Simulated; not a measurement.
# CH2Al (quartet): one geometry, many settings at scale of all distances = 1.984

Aim: run CH2Al (quartet) at one geometry under a spread of methods and options, and see what each costs and gives.

Program: an electronic-structure code, Gaussian basis. Level of theory: the settings change from run to run. These are calculated values, not measurements.

13 further runs of the same task are left out: 10 that didn't finish, 3 set aside as unsound or not needed.

### 1 The system

The geometry derives from a PBE0/def2-TZVP stationary point (not a proven minimum). All distances are scaled together.

4 atoms, charge 0, spin multiplicity 4.

Atoms are counted from 1 here; the program's logs count them from 0.

No contacts short enough for the rule that draws bonds.

Coordinates:

```xyz
4

Al    0.00000    0.00000    1.37896
C     0.00000    0.00000   -2.48548
H     0.00000    1.81795   -3.64801
H     0.00000   -1.81795   -3.64801
```

### 2 HF/6-31G

in.yaml reads:

```yaml
crystal:
  periodic: [false, false, false]
  atoms:
    - {symbol: Al, position_ang: [0.000000, 0.000000, 1.378956]}
    - {symbol: C, position_ang: [0.000000, 0.000000, -2.485484]}
    - {symbol: H, position_ang: [0.000000, 1.817946, -3.648008]}
    - {symbol: H, position_ang: [0.000000, -1.817946, -3.648008]}
basis:
  gaussian: {orbitals: 6-31G}
magnetization: {spin_polarized: false, initial_magnetization: 3}
hamiltonian: {xc: hf}
scf: {lower_state_search: light}
output: {orbitals: {seedname: orbitals}}
```

The run is started by

```console
$ dft run in.yaml --threads 1 --pin off --events-out ev --progress --plain --max-ram 2393MiB
```

Output (excerpt; [...] marks lines left out):

```text
Functional definition: HF
  name "HF"
  cite "Fock, Z. Phys. 61, 126 (1930) doi:10.1007/BF01340294"
  parent pbe
[...]
329 factors; integrals over basis functions are off by at most 1.6e-4 eV
[...]
mean field -7631.90052330 eV, -280.4671711433 hartree, gradient 6.1e-6 eV, S^2 3.750000; 15 other end points of the search recorded, 0 dependent functions left out
reference -7631.90052330 eV, -280.4671711433 hartree; 12, 9 occupied and 14, 17 virtual orbitals, 329 factors
Total energy: -7631.90052330 eV, -280.4671711433 hartree
```

Wall time 0.69 s (1 thread of Intel Xeon 6975P-C, shared host).

### 3 BCCD(T) on UHF/6-31++G**

in.yaml reads:

```yaml
crystal:
  periodic: [false, false, false]
  atoms:
    - {symbol: Al, position_ang: [0.000000, 0.000000, 1.378956]}
    - {symbol: C, position_ang: [0.000000, 0.000000, -2.485484]}
    - {symbol: H, position_ang: [0.000000, 1.817946, -3.648008]}
    - {symbol: H, position_ang: [0.000000, -1.817946, -3.648008]}
basis:
  gaussian: {orbitals: "6-31++G**"}
magnetization: {spin_polarized: true, initial_magnetization: 3}
correlation: {method: bccd_t, electrons: valence, diis_vectors: 12}
output: {forces: true}
```

The command is unchanged.

Output (excerpt; [...] marks lines left out):

```text
Functional definition: HF
  name "HF"
  cite "Fock, Z. Phys. 61, 126 (1930) doi:10.1007/BF01340294"
  parent pbe
[...]
458 factors; integrals over basis functions are off by at most 5.0e-4 eV
[...]
mean field -7633.97842601 eV, -280.5435326596 hartree, gradient 2.8e-6 eV, S^2 4.636506; 55 other end points of the search recorded, 0 dependent functions left out
determinant -7633.97842601 eV, -280.5435326596 hartree, with singles and doubles -7637.48388253 eV, -280.6723558103 hartree
determinant -7633.93848055 eV, -280.5420646909 hartree, with singles and doubles -7637.42548249 eV, -280.6702096486 hartree
determinant -7633.86178034 eV, -280.5392460100 hartree, with singles and doubles -7637.41268217 eV, -280.6697392455 hartree
determinant -7633.56078998 eV, -280.5281848185 hartree, with singles and doubles -7636.87342905 eV, -280.6499220587 hartree
[...]
reference -7633.49103432 eV, -280.5256213452 hartree; 6, 3 occupied and 42, 45 virtual orbitals, 458 factors
second order -2.48525380 eV of doubles, -0.00000000 eV of singles
cycle   1  -4.38460595 eV  change   -2.4e-1 eV  update   9.7e-2
[...]
cycle  12  -4.02721062 eV  change    6.2e-8 eV  update   5.5e-8
perturbative correction -0.38316513 eV, -0.0140810588 hartree
WARN: the results are in doubt because among natural orbitals full CI differs from the method by -0.152 eV
[...]
Total energy: -7637.90141007 eV, -280.6876996646 hartree
Atom 0 at     0.000000     0.000000     1.378956 Å, force    -0.000000    -0.000000    -0.341886 eV/Å
Atom 1 at     0.000000     0.000000    -2.485484 Å, force    -0.000000    -0.000001    -1.268931 eV/Å
Atom 2 at     0.000000     1.817946    -3.648008 Å, force    -0.000000    -0.999334     0.805408 eV/Å
Atom 3 at     0.000000    -1.817946    -3.648008 Å, force    -0.000000     0.999335     0.805409 eV/Å
Dipole moment:    -0.000000     0.000000     0.608958 e Å
In doubt: among natural orbitals full CI differs from the method by -0.152 eV
```

Run time: 33 s. Hardware: 1 thread of Intel Xeon 6975P-C, shared host; peak memory 0.31 GiB.

From the report: ⟨S²⟩ of the determinant 4.514 (pure quartet: 3.75); correlation -4.4104 eV; largest double amplitude 0.18. The determinant is far from a pure spin state, so its energy mixes those of several spin states (harmless only where they are near-degenerate, as at dissociation). The program marks this result as in doubt; its last lines say why.

### 4 CASSCF(3,4)/def2-mTZVP

in.yaml reads:

```yaml
crystal:
  periodic: [false, false, false]
  atoms:
    - {symbol: Al, position_ang: [0.000000, 0.000000, 1.378956]}
    - {symbol: C, position_ang: [0.000000, 0.000000, -2.485484]}
    - {symbol: H, position_ang: [0.000000, 1.817946, -3.648008]}
    - {symbol: H, position_ang: [0.000000, -1.817946, -3.648008]}
basis:
  gaussian: {orbitals: def2-mTZVP}
magnetization: {spin_polarized: false, initial_magnetization: 3}
correlation: {active_space: {window: {electrons: 3, orbitals: 4}, states: [{multiplicity: 4, weights: [0.5, 1]}], root: 0}}
```

Launched as before.

Output (excerpt; [...] marks lines left out):

```text
Functional definition: HF
  name "HF"
  cite "Fock, Z. Phys. 61, 126 (1930) doi:10.1007/BF01340294"
  parent pbe
[...]
753 factors; integrals over basis functions are off by at most 1.8e-7 eV
[...]
mean field -7632.79328435 eV, -280.4999795069 hartree, gradient 2.5e-6 eV, S^2 3.750000; 26 other end points of the search recorded, 0 dependent functions left out
reference -7632.79328435 eV, -280.4999795069 hartree; 12, 9 occupied and 35, 38 virtual orbitals, 753 factors
state -7632.77838172 eV, -280.4994318450 hartree
state -7632.62739266 eV, -280.4938830997 hartree
Total energy: -7632.77838172 eV, -280.4994318450 hartree
```

Run time: 4.2 s. Hardware: 1 thread of Intel Xeon 6975P-C, shared host.

From the report: 4 determinants; active occupations (of the averaged states) 1.00, 1.00, 0.67, 0.33.

### 5 CCSDT(Q)/6-31G

in.yaml reads:

```yaml
crystal:
  periodic: [false, false, false]
  atoms:
    - {symbol: Al, position_ang: [0.000000, 0.000000, 1.378956]}
    - {symbol: C, position_ang: [0.000000, 0.000000, -2.485484]}
    - {symbol: H, position_ang: [0.000000, 1.817946, -3.648008]}
    - {symbol: H, position_ang: [0.000000, -1.817946, -3.648008]}
basis:
  gaussian: {orbitals: 6-31G}
magnetization: {spin_polarized: true, initial_magnetization: 3}
hamiltonian: {xc: {name: B3LYP}}
correlation: {method: ccsdt_q, electrons: valence}
```

The command is unchanged.

Output (excerpt; [...] marks lines left out):

```text
Functional definition: B3LYP
  name "B3LYP"
  cite "Stephens, Devlin, Chabalowski & Frisch, J. Phys. Chem. 98, 11623 (1994) doi:10.1021/j100096a001"
  cite "Becke, Phys. Rev. A 38, 3098 (1988) doi:10.1103/PhysRevA.38.3098"
  cite "Lee, Yang & Parr, Phys. Rev. B 37, 785 (1988) doi:10.1103/PhysRevB.37.785"
  cite "Vosko, Wilk & Nusair, Can. J. Phys. 58, 1200 (1980) doi:10.1139/p80-159"
[...]
547 factors; integrals over basis functions are off by at most 7.8e-8 eV
[...]
mean field -7653.47931818 eV, -281.2601772287 hartree, gradient 6.3e-6 eV, S^2 3.922491; 15 other end points of the search recorded, 0 dependent functions left out
6 core orbitals not correlated: weight in the atoms' cores, before any rotation towards them, 1.000 or more for the frozen orbitals, at most 0.000 for the correlated occupied ones
reference -7631.58055136 eV, -280.4554123913 hartree; 6, 3 occupied and 14, 17 virtual orbitals, 547 factors
second order -2.54373602 eV of doubles, -0.43637682 eV of singles
cycle   1  -3.32577588 eV  change   -6.4e-1 eV  update   1.1e-1
[...]
cycle  45  -4.66809848 eV  change   -1.1e-6 eV  update   8.1e-7
perturbative correction -0.02722833 eV, -0.0010006226 hartree
WARN: these amplitudes may be one of several solutions (largest doubles amplitude 0.28, level shift 1.87 eV)
Total energy: -7636.27587816 eV, -280.6279624688 hartree
```

Wall time 9 s (1 thread of Intel Xeon 6975P-C, shared host).

From the report: ⟨S²⟩ of the determinant 3.922 (pure quartet: 3.75); correlation -4.6953 eV; T1 0.071; largest double amplitude 0.28. The orbitals are Kohn-Sham ones, so correlation energy and T1 don't compare with those on Hartree-Fock orbitals. The report flags that the cluster equations may have other roots.

### 6 NEVPT2(3,9)/6-31G

in.yaml: that of step 5 with these lines changed.

```diff
@@ -9,4 +9,4 @@
   gaussian: {orbitals: 6-31G}
-magnetization: {spin_polarized: true, initial_magnetization: 3}
-hamiltonian: {xc: {name: B3LYP}}
-correlation: {method: ccsdt_q, electrons: valence}
+magnetization: {spin_polarized: false, initial_magnetization: 3}
+correlation: {method: sc_nevpt2, electrons: all, active_space: {window: {electrons: 3, orbitals: 9}, states: [{multiplicity: 4, weights: [1, 1]}]}}
+output: {forces: true}
```

Launched as before.

Output (excerpt; [...] marks lines left out):

```text
Functional definition: HF
  name "HF"
  cite "Fock, Z. Phys. 61, 126 (1930) doi:10.1007/BF01340294"
  parent pbe
[...]
547 factors; integrals over basis functions are off by at most 7.8e-8 eV
[...]
mean field -7631.90063624 eV, -280.4671752937 hartree, gradient 3.7e-6 eV, S^2 3.750000; 26 other end points of the search recorded, 0 dependent functions left out
reference -7631.11857684 eV, -280.4384351411 hartree; 12, 9 occupied and 14, 17 virtual orbitals, 547 factors
state -7631.94573563 eV, -280.4688326657 hartree
state -7631.78687549 eV, -280.4629946632 hartree
state -7631.94573563 eV, -280.4688326657 hartree; corrected -7634.21413457 eV, -280.5521947894 hartree
state -7631.78687549 eV, -280.4629946632 hartree; corrected -7633.99750745 eV, -280.5442338893 hartree
WARN: 2 active orbitals are nearly empty or full. The corrections depend on them more than the energy does, and are more stable in an active space without them
[...]
WARN: the results are in doubt because the forces break the atoms' symmetry
Total energy: -7634.10582101 eV, -280.5482143394 hartree
Atom 0 at     0.000000     0.000000     1.378956 Å, force     0.000000     0.086652    -0.167335 eV/Å
Atom 1 at     0.000000     0.000000    -2.485484 Å, force     0.000000     2.233491    -1.986152 eV/Å
Atom 2 at     0.000000     1.817946    -3.648008 Å, force     0.000000    -2.853357     1.910675 eV/Å
Atom 3 at     0.000000    -1.817946    -3.648008 Å, force    -0.000000     0.533213     0.242812 eV/Å
Dipole moment:     0.000000    -0.086696    -0.275951 e Å
In doubt: the forces break the atoms' symmetry
```

Wall time 13 s (1 thread of Intel Xeon 6975P-C, shared host).

From the report: 46 determinants; active occupations (of the averaged states) 1.00, 0.99, 0.51, 0.49, 0.01, 0.00, 0.00, 0.00, 0.00. Mind the lines of doubt at the end of the log.

### 7 The runs in one table

Where basis and cores are those of an earlier FCI/6-31G run (-7636.3226 eV), and the state is the same kind, the miss against it is given. † marks a result that the program doubts.

| level | correlated | functions | energy (eV) | from FCI (meV) | time |
| --- | --- | --- | --- | --- | --- |
| HF/6-31G |  | 26 | -7631.9005 | 4422.1 | 0.69 s |
| BCCD(T) on UHF/6-31++G** † | valence | 54 | -7637.9014 |  | 33 s |
| CASSCF(3,4)/def2-mTZVP (lowest root of an average) |  | 47 | -7632.7784 |  | 4.2 s |
| CCSDT(Q)/6-31G (on B3LYP orbitals) † | valence | 26 | -7636.2759 | 46.8 | 9 s |
| NEVPT2(3,9)/6-31G (mean of several states) † | all | 26 | -7634.1058 |  | 13 s |

### 8 What came out

| quantity | value |
| --- | --- |
| runs | 5 |
| quickest | HF/6-31G, 0.69 s |
| slowest | BCCD(T) on UHF/6-31++G** †, 33 s |

**Reading.** Total energies in different bases, with other cores or another treatment of relativity can't be set against each other. BCCD(T) on UHF/6-31++G** † took 47 times as long as HF/6-31G; the jobs differ in more than the method. Hartree-Fock, CASSCF and CASCI lack dynamic correlation by design. Cores frozen from Kohn-Sham orbitals shift the total energy.
